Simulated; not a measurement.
# Eu: computed property card

Eu:
```yaml
crystal:
  lattice:
    - [-2.11706, 2.11706, 2.11706]
    - [2.11706, -2.11706, 2.11706]
    - [2.11706, 2.11706, -2.11706]
  atoms:
    - { symbol: Eu, position: [0.00000, 0.00000, 0.00000] }
```
The run is spin-polarised; directions of the spins, atom by atom: ↑.

Space group Im-3m (No. 229), bcc (W type); conventional cell a = b = c = 4.234 Å, α = β = γ = 90.00°.

Method: PBEsol in a plane-wave PAW code. Geometry: relaxed at this level of theory. Other levels are named where they apply.

Cell and energy:

- Volume per atom = 37.95 Å³
- Density = 6.65 g/cm³

Electronic structure:

* **Electronic character**: metallic (no gap)
* **Density of states at the Fermi level**: 1.0 states/eV per atom (mean over ±0.08 eV)

Magnetism:

- Magnetic order = ferromagnetic
- Net moment = 7.21 μB per atom

Mechanics:

- Bulk modulus (Birch–Murnaghan fit) = 16.0 GPa
- Pressure derivative B′ = 3.6
- Elastic constants (relaxed ions, GPa) = C11 = 17.2, C12 = 15.3, C44 = 18.2
- Mechanical stability = stable (all eigenvalues of C positive)

Measured values beside these (the calculation is for a static lattice, so differences also hold thermal and zero-point effects unless the basis says static lattice):

| quantity | measured | PBEsol | basis and source |
|---|---|---|---|
| B₀ (GPa) | 10.9 | 16.0 | room temperature; as given in arXiv:1012.3782 |

The PBEsol relaxation kept the symmetry of its start. Magnetic state: ferromagnetic, chosen from 3 collinear starts compared on coarse meshes (ties went to the first, and starts can fall back to one state), not a proven ground state. Textbook magnetic order: helical. The volume lies over 15 % below that of the usual cell of this phase: another minimum, or an error of the functional. Caveat: open 4f shells can settle in a state that is not the lowest. No Hubbard U is applied. As this level gives no gap, shear constants depend on the k-mesh and smearing (Fermi–Dirac, 0.1 eV here). Spin–orbit coupling is left out wherever it is not named.

Potentials: the later of the program's two PAW sets.
